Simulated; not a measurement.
Data sheet: Zr₃N₄ (DFT)

Zr3N4:
```yaml
crystal:
  lattice:
    - [-3.32852, 3.32852, 3.32852]
    - [3.32852, -3.32852, 3.32852]
    - [3.32852, 3.32852, -3.32852]
  atoms:
    - { symbol: N, position: [0.14350, 0.14350, 0.14350] }
    - { symbol: N, position: [0.85650, 0.50000, 0.00000] }
    - { symbol: N, position: [0.50000, 0.00000, 0.35650] }
    - { symbol: N, position: [0.00000, 0.85650, 0.50000] }
    - { symbol: N, position: [0.35650, 0.50000, 0.00000] }
    - { symbol: N, position: [0.64350, 0.64350, 0.64350] }
    - { symbol: N, position: [0.00000, 0.35650, 0.50000] }
    - { symbol: N, position: [0.50000, 0.00000, 0.85650] }
    - { symbol: Zr, position: [0.25000, 0.62500, 0.37500] }
    - { symbol: Zr, position: [0.37500, 0.25000, 0.62500] }
    - { symbol: Zr, position: [0.75000, 0.87500, 0.12500] }
    - { symbol: Zr, position: [0.12500, 0.75000, 0.87500] }
    - { symbol: Zr, position: [0.62500, 0.37500, 0.25000] }
    - { symbol: Zr, position: [0.87500, 0.12500, 0.75000] }
```

Space group I-43d (No. 220); conventional cell a = b = c = 6.6570 Å, α = β = γ = 90.00°.

Method: DFT-LDA with PAW potentials. The cell and atoms are relaxed at this level. Other levels are named where they apply.

Cell and energy:

- Volume per atom: 10.54 Å³
- Density: 7.42 g/cm³
- Formation energy from the elements (no fitted shifts): -1.87 eV/atom

Electronic structure:

Band gap: 0.79 eV (smallest direct gap 0.79 eV)
Valence-band maximum: on the Γ–H line, 12 % of the way from Γ
Conduction-band minimum: at Γ
Electron effective mass, band 1 of 2 at the edge: 0.41 along [100], 0.37 along [110], 0.34 along [111] (mₑ)
Electron effective mass, band 2 of 2 at the edge: 0.29 along [100], 0.31 along [110], 0.34 along [111] (mₑ)

Mechanics:

* **Elastic constants (relaxed ions, GPa)**: C11 = 472, C12 = 164, C44 = 153
* **Mechanical stability**: stable (all eigenvalues of C positive)
* **Hill bulk and shear moduli**: 267 and 153 GPa
* **Young's modulus**: 386 GPa
* **Poisson's ratio**: 0.26
* **Debye temperature from the elastic constants**: 686 K
* **Piezoelectric stress constants (proper, relaxed ions, C/m²)**: e14 = e25 = e36 = -1.12

Dielectric response:

- Electronic dielectric constant ε∞ (DFPT): 13.2
- Static dielectric constant ε0 (ions relaxed, cell fixed): 36.2
- Born charges (a third of the trace): N -3.69, Zr +4.92 e
- Largest static χ(2) component: 10 pm/V

Phonons:

* **Highest zone-centre frequency (without LO–TO term)**: 82.2 meV
* **Zone-centre stability**: no imaginary mode at Γ
* **Dynamical stability on the path**: stable (no imaginary branch)
* **Zero-point energy**: 71.8 meV/atom
* **Vibrational entropy at 300 K**: 16.3 J/(K·mol of atoms)

Measured values beside these (the calculation is for a static lattice, so differences also hold thermal and zero-point effects unless the basis says static lattice):

| quantity | measured | LDA | basis and source |
|---|---|---|---|
| gap (eV) | 1.60 | 0.79 (no spin–orbit coupling) | N 1s X-ray absorption and emission; sample bears oxygen; temperature not stated; as given in Mikhail Yablonskikh, Dmytro Dzivenko, Judith Bourguille et al., physica status solidi (a) (2013), doi:10.1002/pssa.201330338 |

The cell was relaxed with LDA under the symmetry of its start. The run is not spin-polarised. Signs of piezoelectric constants follow the polarity of the cell as given. The references are the lowest solids computed at this level, not always the standard phases (solids in place of the gases). Spin–orbit coupling is left out wherever it is not named.

Potentials: the later of the program's two PAW sets.
